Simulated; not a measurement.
A storage capacitor needs a fixed capacitance, and at a given film thickness the permittivity sets the area; how thin a film may be depends on its barriers, which grow with the gap.

The yardstick is sapphire. Film 4 nm, capacitance 10 fF, 0.6 V across it, a pillar 20 nm in diameter (0.0628 μm around).

Methods, by column: ε₀: PBE, linear response, mean over directions (which differ by under 30 %); gap: HSE06, on its own or a semilocal cell; the largest Born charge: PBE, a third of the trace, mean by element. Cells of the HSE06 gaps: its own cell for CsBr, SrCl2, CsI, sapphire; the r²SCAN cell for CaF2, CsCl.

Runs started from generated or typed cells of the structure named: CaF2 (for some of its values); CsCl (for some of its values). Spin–orbit coupling is left out unless named; in separate runs it moves the gap by CsBr −0.17 eV (r²SCAN), CsI −0.23 eV (r²SCAN), CsCl −0.06 eV (r²SCAN); it moves the gap of SrCl2 by under 0.05 eV.

Working rules: C/A = 8.854 ε₀/t; height = C/(C/A)/perimeter; equivalent oxide thickness = 3.9 t/ε₀; charge = (C/A) × V, with 1 fF·V/μm² = 0.1 μC/cm².

```csv
crystal,ε₀ (static),E_g (eV),largest Born charge (e),measured ε₀,capacitance (fF/μm²),pillar height (μm),EOT (nm),charge (μC/cm²)
CsBr (CsCl type),9.63,5.50,1.3,6.50,21.32,7.5,1.62,1.3
SrCl2 (fluorite),8.55,6.57,2.5,–,18.93,8.4,1.82,1.1
CaF2 (fluorite),8.73,9.45,2.4,–,19.32,8.2,1.79,1.2
CsI (CsCl type),9.25,4.73,1.3,–,29.68,5.4,1.69,1.8
"sapphire (α-Al2O3), reference",11.0,8.16,3.0,–,24.35,6.5,1.42,1.5
CsCl (CsCl type),10.3,6.53,1.3,7.20,22.80,7.0,1.51,1.4
```

Task: Check the column «capacitance (fF/μm²)» against the rules: one row is wrong, and what depends on it inherits the slip. Find and correct it.

Result: The row of CsI shows 29.68. From its own inputs, C/A = 8.854 × 9.25/4 = 20.47 fF/μm². Carried on: pillar height: 10/20.47/0.0628 = 7.8 μm; charge: 0.1 × 20.47 × 0.6 = 1.2 μC/cm². The other rows agree with the rules.

With the correction: By pillar height (lowest first): sapphire (6.5 ± 3.0) ≈ CsCl (7.0 ± 3.2) ≈ CsBr (7.5 ± 3.5) ≈ CsI (7.8 ± 3.6) ≈ CaF2 (8.2 ± 3.8) ≈ SrCl2 (8.4 ± 3.9). The ± follows from allowances picked for this note (ε₀ 46 %, the root-mean-square miss of the measured rows, 6 % for the model), carried to first order and added in quadrature; ≈ joins neighbours closer than their two ± added in quadrature. 0 of the 5 others clearly beat the reference on this figure.

ε₀, computed minus measured: CsBr +48 %, CsCl +43 %.

ε₀ near a polar instability depends steeply on volume, functional and temperature; interfacial dead layers lower it in films, and curvature is ignored. HSE06 gaps come from coarse meshes and special points. Where several phases of a formula are at hand, those over 0.1 eV/atom above the lowest were not drawn (by r²SCAN where it compared them, else by the largest value; a layered or molecular lowest phase counts only with a dispersion term); other phases could lie lower still. Crystals of Pb, Bi, Tl or Hg, those whose gap spin–orbit coupling moves by over 0.3 eV, and those of Te, I or Sb with no such test at hand were not drawn. Each row is the phase named, which need not be the stable one under ambient conditions. The rows are a sample and no shortlist: familiar crystals first, some related and some not, whatever their agreement with measurement; tables with many equal figures were not kept. Limits of the draw: gap over 2.8 eV, ε₀ of 8 to 250, no mode under 5 cm⁻¹; for ε, a gap over 0.5 eV at its level, values under 300, no layered crystals; no unfamiliar magnets, and cubic perovskites only if shown or known to be stable. As a rule kept out of such tables: 4f compounds, open-shell compounds run without a Hubbard term, cells found unstable in the tests at hand, cells close to a higher symmetry, and runs set to a pressure or over 12 % in volume from the crystal's fullest run. A dash marks a value that is not given here.

A measured value of the kinds listed is shown where the reference table holds a checked lead value of that kind for the structure, not marked there as doubtful, approximate or recalled, whatever its agreement with ours; values from the Materials Project, the COD, web pages and sources after 2024 are not used, and direct gaps only where our runs find the gap direct. Measured values: CsBr ε₀ (temperature not stated), as given in Stupka 2014, arXiv:1601.08107. CsCl ε₀ (room temperature), as given in Hong et al. 2013, arXiv:1307.0132. Differences from them hold thermal and zero-point effects unless the basis says static lattice.
